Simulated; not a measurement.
Results of HSE06-D3(BJ) (PAW) for rock-salt ScN.

Run with plane-wave cutoff 460 eV, 10×10×10 k mesh, Fermi–Dirac smearing 0.01 eV, scalar-relativistic PAW data made under PBE.

Response to compression and expansion:

| V (Å³/atom) | P (GPa) | direct gap at Γ (eV) | smallest gap on the k mesh (eV) |
|---|---|---|---|
| 10.381 | 13.75 | 3.879 | 0.709 |
| 10.654 | 6.69 | 3.844 | 0.774 |
| 10.927 | 0.47 | 3.808 | 0.833 |
| 11.188 | -4.78 | 3.772 | 0.884 |
| 11.473 | -9.84 | 3.731 | 0.934 |

The fundamental gap (0.84 eV at the equilibrium volume, on the SCF mesh) lies elsewhere than Γ–Γ.

Measured, for comparison: band gap 0.9 ± 0.1 eV (temperature not stated, no zero-point or thermal correction, indirect Γ-X, our sources range from 0.90 to 1.30; as tabulated in Qteish et al. (2006), arXiv:cond-mat/0611435).

The program is a quantum-chemistry and plane-wave code.
